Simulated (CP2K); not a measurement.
# SO2 (sulfur dioxide) at r2SCAN/pcseg-0

We compute energy and forces of SO2 (sulfur dioxide). 

Program for the calculation: CP2K 2026.2.

**The experiment to reproduce.**

NIST CCCBDB quotes, for the gas: dipole moment 1.63 D.

How close the calculation comes is told below.

## (1) The molecule

SO2 has 3 atoms, charge 0, and is taken as a singlet. As SMILES, `O=S=O`. The shape is that of a PBE0-D4/def2-TZVP optimisation.

Bond lengths: O1–S2 1.431 Å, S2–O3 1.431 Å. Angles: O1–S2–O3 118.9°.

## (2) Energy and forces at r2SCAN/pcseg-0

Contents of mol.inp:

```
&GLOBAL
  PROJECT mol
  RUN_TYPE ENERGY_FORCE
  PRINT_LEVEL MEDIUM
&END GLOBAL

&FORCE_EVAL
  METHOD QS
  &DFT
    BASIS_SET_FILE_NAME ./pcseg_0.basis
    POTENTIAL_FILE_NAME POTENTIAL
    # Quickstep
    &QS
      METHOD GAPW
      EPS_DEFAULT 1.0E-10
    &END QS
    &MGRID
      CUTOFF 280
      REL_CUTOFF 50
      NGRIDS 4
    &END MGRID
    # cluster boundary conditions
    &POISSON
      PERIODIC NONE
      POISSON_SOLVER MULTIPOLE
    &END POISSON
    # self-consistent field
    &SCF
      SCF_GUESS ATOMIC
      EPS_SCF 1.0E-06
      MAX_SCF 40
      &OT
        MINIMIZER DIIS
        PRECONDITIONER FULL_ALL
      &END OT
      &OUTER_SCF
        EPS_SCF 1.0E-06
        MAX_SCF 8
      &END OUTER_SCF
    &END SCF
    &XC
      &XC_FUNCTIONAL
        &MGGA_X_R2SCAN
        &END MGGA_X_R2SCAN
        &MGGA_C_R2SCAN
        &END MGGA_C_R2SCAN
      &END XC_FUNCTIONAL
    &END XC
    &PRINT
      &MOMENTS
        PERIODIC F
        REFERENCE COM
        MAX_MOMENT 1
      &END MOMENTS
      &MO_CUBES
        NLUMO 5
        NHOMO -1
        WRITE_CUBE F
      &END MO_CUBES
      &HIRSHFELD OFF
      &END HIRSHFELD
    &END PRINT
  &END DFT
  # atoms, cell and kinds
  &SUBSYS
    &CELL
      ABC 9.9 9.8 8.9
      PERIODIC NONE
    &END CELL
    &COORD
      SCALED T
      O    0.41518586   0.58414184   0.45886348
      S    0.54083636   0.55470102   0.53148146
      O    0.58481414   0.41585816   0.54113652
    &END COORD
    &KIND O
      BASIS_SET pcseg-0
      POTENTIAL ALL
    &END KIND
    &KIND S
      BASIS_SET pcseg-0
      POTENTIAL ALL
    &END KIND
  &END SUBSYS
  &PRINT
    &FORCES ON
    &END FORCES
  &END PRINT
&END FORCE_EVAL
```

Run with:

```sh
$ OMP_NUM_THREADS=2 cp2k.psmp -i mol.inp -o mol.out
```

Log:

```text
CP2K| version string:                                       CP2K version 2026.2
[...]
 GLOBAL| Method name                                                        CP2K
[...]
 GLOBAL| Run type                                                   ENERGY_FORCE
[...]
 DFT| Spin restricted Kohn-Sham (RKS) calculation                            RKS
 DFT| Multiplicity                                                             1
[...]
 DFT| Charge                                                                   0
[...]
 FUNCTIONAL| MGGA_X_R2SCAN:
[...]
 FUNCTIONAL| MGGA_C_R2SCAN:
[...]
 QS| Method:                                                                GAPW
[...]
 QS| Density cutoff [a.u.]:                                                140.0
[...]
 QS| Relative density cutoff [a.u.]:                                        25.0
[...]
                             - Atoms:                                          3
[...]
                             - Spherical basis functions:                     31
[...]
 Number of electrons:                                                         32
[...]
     1 OT DIIS     0.15E+00    0.4     0.87255227      -524.7095093394 -5.25E+02
[...]
     6 OT DIIS     0.15E+00    0.4     0.00000022      -547.4465174922  3.37E-11
  *** SCF run converged in     6 steps ***
[...]
  Overlap energy of the core charge distribution:               0.00000274839020
  Self energy of the core charge distribution:               -317.76373258457716
  Core Hamiltonian energy:                                   -240.32101097059021
  Hartree energy:                                              54.00856377279693
  Exchange-correlation energy:                                -10.15886146849827
[...]
                     Mulliken Population Analysis
 #  Atom  Element  Kind  Atomic population                           Net charge
       1     O        1          8.631381                             -0.631381
       2     S        2         14.737386                              1.262614
       3     O        1          8.631233                             -0.631233
 # Total charge                             32.000000                 -0.000000
[...]
  Dipole moment [Debye]
    X=  0.1065871E+01 Y=  0.1414628E+01 Z=  0.7398354E+00  Total=      1.9195334
[...]
 HOMO - LUMO gap [eV] :    3.342874
[...]
 ENERGY| Total FORCE_EVAL ( QS ) energy [hartree]           -547.446517492313546
 FORCES| Atomic forces [hartree/bohr]
 FORCES|   Atom     x               y               z               |f|
 FORCES|      1 -1.66755467E-01  3.86846112E-02 -8.67746120E-02   1.91921125E-01
 FORCES|      2  1.04421980E-01  1.42904894E-01  8.31872150E-02   1.95565517E-01
 FORCES|      3  5.84385232E-02 -1.82397395E-01  1.17874419E-02   1.91892716E-01
 FORCES| Sum    -3.89496329E-03 -8.07890194E-04  8.20004489E-03
 FORCES| Total atomic force                                       9.11395423E-03
[...]
```

Wall time 21 s (2 threads of Arm Neoverse V1, shared host); peak memory 0.53 GiB.

## (3) Outcome

Level: r2SCAN/pcseg-0.

| quantity | value |
| --- | --- |
| total energy | -547.44652 Eh |
| dipole moment | 1.92 D |
| HOMO energy | -7.99 eV |
| LUMO energy | -4.65 eV |
| HOMO–LUMO gap | 3.34 eV |
| largest force on an atom | 10.056 eV/Å |

What this shows: Experiment gives 1.63 D for the dipole moment (NIST CCCBDB), so the computed value is 0.29 D (18 %) too high.
